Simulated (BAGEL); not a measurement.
# C3H4 (cyclopropene), step by step

Wanted: the energy (HF/def2-SVP), then a single-point energy (CASSCF(2,2)/def2-SVP) of C3H4 (cyclopropene). 

The calculation is run with BAGEL 1.2.2.

4 further runs of the same task are left out: 2 that didn't finish, 2 set aside as unsound or not needed.

**Measured values to compare with.**

From NIST CCCBDB, for the gas: dipole moment 0.45 D.

How close the calculation comes is told below.

## Step 1: The system as given

C3H4: 7 atoms, total charge 0, spin state singlet. SMILES: `C1=CC1`. The shape is that of a PBE0-D4/def2-TZVP optimisation.

Bond lengths: C1–C2 1.287 Å, C1–C3 1.498 Å, C2–C3 1.498 Å, C1–H4 1.076 Å, C2–H5 1.076 Å, C3–H6 1.091 Å, C3–H7 1.091 Å. Some angles: C1–C2–C3 64.6°, C2–C1–C3 64.6°, C1–C3–C2 50.9°, C1–C2–H5 149.8°, C3–C2–H5 145.6°, C2–C1–H4 149.8°, C3–C1–H4 145.6°, C1–C3–H6 119.6°, C1–C3–H7 119.6°, C2–C3–H6 119.6°.

## Step 2: A single-point energy at HF/def2-SVP (density fitting with svp-jkfit) (run 1)

Contents of hf.json:

```json
{ "bagel": [

{
  "title": "molecule",
  "basis": "svp",
  "df_basis": "svp-jkfit",
  "geometry": [
    { "atom": "C", "xyz": [    -1.42124412,    -0.46965363,    -0.71180314 ] },
    { "atom": "C", "xyz": [     0.40623443,     1.05529866,    -1.21180577 ] },
    { "atom": "C", "xyz": [     0.64458558,    -0.37191700,     1.22159456 ] },
    { "atom": "H", "xyz": [    -3.20325586,    -1.30678341,    -1.22280398 ] },
    { "atom": "H", "xyz": [     1.26736372,     2.42376273,    -2.44600480 ] },
    { "atom": "H", "xyz": [     0.32208492,     0.60097070,     3.00946444 ] },
    { "atom": "H", "xyz": [     1.98423133,    -1.93167804,     1.36133980 ] }
  ]
},

{
  "title": "hf"
},

{
  "title": "print",
  "file": "orbitals.molden",
  "orbitals": true
}

]}
```

Started as:

```console
$ BAGEL_NUM_THREADS=1 BAGEL hf.json > hf.out
```

Log:

```text
* using 1 threads per process

  ===============================================================
  ===============================================================

  *** Geometry ***

  { "atom" : "C", "xyz" : [     -1.421244,     -0.469654,     -0.711803 ] },
  { "atom" : "C", "xyz" : [      0.406234,      1.055299,     -1.211806 ] },
  { "atom" : "C", "xyz" : [      0.644586,     -0.371917,      1.221595 ] },
  { "atom" : "H", "xyz" : [     -3.203256,     -1.306783,     -1.222804 ] },
  { "atom" : "H", "xyz" : [      1.267364,      2.423763,     -2.446005 ] },
  { "atom" : "H", "xyz" : [      0.322085,      0.600971,      3.009464 ] },
  { "atom" : "H", "xyz" : [      1.984231,     -1.931678,      1.361340 ] },

  Number of auxiliary basis functions:      297

  Since a DF basis is specified, we compute 2- and 3-index integrals:
    o Being stored without compression. Storage requirement is 0.009 GB

  Number of basis functions:       62
  Number of electrons      :       22

    * METHOD: MOLECULE                             0.06

  *** RHF ***

  === Nuclear Repulsion ===
    64.1124937340

      * DIIS with orbital gradients will be used.

  === RHF iteration (svp) ===
      0       -115.64644302          0.01802627           0.01
      1       -115.72747312          0.00818256           0.01
      2       -115.74020417          0.00152272           0.01
      3       -115.74094163          0.00017502           0.01
      4       -115.74094983          0.00005293           0.01
      5       -115.74095082          0.00001247           0.01
      6       -115.74095089          0.00000251           0.01
      7       -115.74095089          0.00000069           0.01
      8       -115.74095089          0.00000011           0.01
      9       -115.74095089          0.00000004           0.01
     10       -115.74095089          0.00000001           0.01
    * SCF iteration converged.

    * Permanent dipole moment:
           (    0.093707,    -0.054070,     0.177587) a.u.

    * METHOD: HF                                   0.16

    * METHOD: PRINT                                0.01

  ===============================================================
```

It took 0.44 s on 1 thread of Arm Neoverse V2, shared host.

## Step 3: A single-point energy at CASSCF(2,2)/def2-SVP (density fitting with svp-jkfit, 2 states averaged) (run 2)

Contents of input.json:

```json
{ "bagel" : [

{
  "title" : "molecule",
  "basis" : "svp",
  "df_basis" : "svp-jkfit",
  "angstrom" : false,
  "geometry" : [
    { "atom" : "C", "xyz" : [ -1.42124412, -0.46965363, -0.71180314 ] },
    { "atom" : "C", "xyz" : [  0.40623443,  1.05529866, -1.21180577 ] },
    { "atom" : "C", "xyz" : [  0.64458558, -0.37191700,  1.22159456 ] },
    { "atom" : "H", "xyz" : [ -3.20325586, -1.30678341, -1.22280398 ] },
    { "atom" : "H", "xyz" : [  1.26736372,  2.42376273, -2.44600480 ] },
    { "atom" : "H", "xyz" : [  0.32208492,  0.60097070,  3.00946444 ] },
    { "atom" : "H", "xyz" : [  1.98423133, -1.93167804,  1.36133980 ] }
  ]
},
{
  "title" : "hf"
},
{
  "title" : "casscf",
  "nstate" : 2,
  "nact" : 2,
  "nclosed" : 10,
  "active" : [11, 12],
  "maxiter" : 200,
  "natocc" : true
},
{
  "title" : "print",
  "file" : "orbitals.molden",
  "orbitals" : true
}

]}
```

Started as:

```console
$ BAGEL_NUM_THREADS=1 BAGEL input.json > input.out
```

Log:

```text
* using 1 threads per process

  ===============================================================
  ===============================================================

  *** Geometry ***

  { "atom" : "C", "xyz" : [     -1.421244,     -0.469654,     -0.711803 ] },
  { "atom" : "C", "xyz" : [      0.406234,      1.055299,     -1.211806 ] },
  { "atom" : "C", "xyz" : [      0.644586,     -0.371917,      1.221595 ] },
  { "atom" : "H", "xyz" : [     -3.203256,     -1.306783,     -1.222804 ] },
  { "atom" : "H", "xyz" : [      1.267364,      2.423763,     -2.446005 ] },
  { "atom" : "H", "xyz" : [      0.322085,      0.600971,      3.009464 ] },
  { "atom" : "H", "xyz" : [      1.984231,     -1.931678,      1.361340 ] },

  Number of auxiliary basis functions:      297

  Since a DF basis is specified, we compute 2- and 3-index integrals:
    o Being stored without compression. Storage requirement is 0.009 GB

  Number of basis functions:       62
  Number of electrons      :       22

    * METHOD: MOLECULE                             0.06

  *** RHF ***

  === Nuclear Repulsion ===
    64.1124937340

      * DIIS with orbital gradients will be used.

  === RHF iteration (svp) ===
      0       -115.64644302          0.01802627           0.01
      1       -115.72747312          0.00818256           0.01
      2       -115.74020417          0.00152272           0.01
      3       -115.74094163          0.00017502           0.01
      4       -115.74094983          0.00005293           0.01
      5       -115.74095082          0.00001247           0.01
      6       -115.74095089          0.00000251           0.01
      7       -115.74095089          0.00000069           0.01
      8       -115.74095089          0.00000011           0.01
      9       -115.74095089          0.00000004           0.01
     10       -115.74095089          0.00000001           0.01
    * SCF iteration converged.

    * Permanent dipole moment:
           (    0.093707,    -0.054070,     0.177587) a.u.

    * METHOD: HF                                   0.16

  ---------------------------
      CASSCF calculation
  ---------------------------

    ==== Active orbitals : =====
         Orbital 11
         Orbital 12
    ============================

    * nstate   :      2
    * nclosed  :     10
    * nact     :      2
    * nvirt    :     50
  === CASSCF iteration (svp) ===

    * Using the second-order algorithm

      0  0      -115.75201375     5.87e-03      0.01
      0  1      -115.41786433     0.00e+00      0.01

      1  0      -115.74904356     6.18e-05      0.08
      1  1      -115.42499885     0.00e+00      0.08

      2  0      -115.74885696     8.61e-06      0.08
      2  1      -115.42519113     0.00e+00      0.08

      3  0      -115.74883179     1.28e-06      0.07
      3  1      -115.42521641     0.00e+00      0.07

      4  0      -115.74882809     1.89e-07      0.08
      4  1      -115.42522011     0.00e+00      0.08

      5  0      -115.74882754     2.80e-08      0.07
      5  1      -115.42522066     0.00e+00      0.07

      6  0      -115.74882746     4.16e-09      0.05
      6  1      -115.42522074     0.00e+00      0.05

    * Second-order optimization converged. *

     guess   0:   closed 1.                   open ..
     guess   1:   closed ..                   open 11

  === FCI iteration ===

      0  0      -115.73880023     3.67e-02      0.00
      0  1      -115.42522074     1.90e-08      0.00

      1  0 *    -115.74882746     2.65e-11      0.00
      1  1 *    -115.42522074     4.26e-16      0.00

     * ci vector, state   0, <S^2> = 0.0000
       2.     0.9907918960
       .2    -0.1353935700

     * ci vector, state   1, <S^2> = 0.0000
       ab    -0.7071067812
       ba    -0.7071067812

    * METHOD: CASSCF                               0.47

    * METHOD: PRINT                                0.01

  ===============================================================
```

Run time: 0.92 s. Hardware: 1 thread of Arm Neoverse V2, shared host.

## Step 4: What came out

```
                                                                      quantity          value
                                              run 1, HF/def2-SVP: total energy  -115.74095 Eh
                                             run 1, HF/def2-SVP: dipole moment         0.53 D
                                               run 1, HF/def2-SVP: HOMO energy       -9.79 eV
                                               run 1, HF/def2-SVP: LUMO energy        4.51 eV
                                             run 1, HF/def2-SVP: HOMO–LUMO gap       14.30 eV
                  run 2, CASSCF(2,2)/def2-SVP: energy of the lowest of 2 roots  -115.74883 Eh
run 2, CASSCF(2,2)/def2-SVP: lowest excitation energy within this active space        8.81 eV
```

What this shows: At HF/def2-SVP: The measured dipole moment is 0.45 D (NIST CCCBDB); the computed value is 0.08 D (17 %) too high. The orbitals (run 2, CASSCF(2,2)/def2-SVP) are averaged over several states, so each root lies above its own optimum (it can stand above Hartree-Fock), and forces and dipoles share that bias. The basis has no diffuse functions, so Rydberg states are missing or pushed up, and the true lowest state may lie lower.
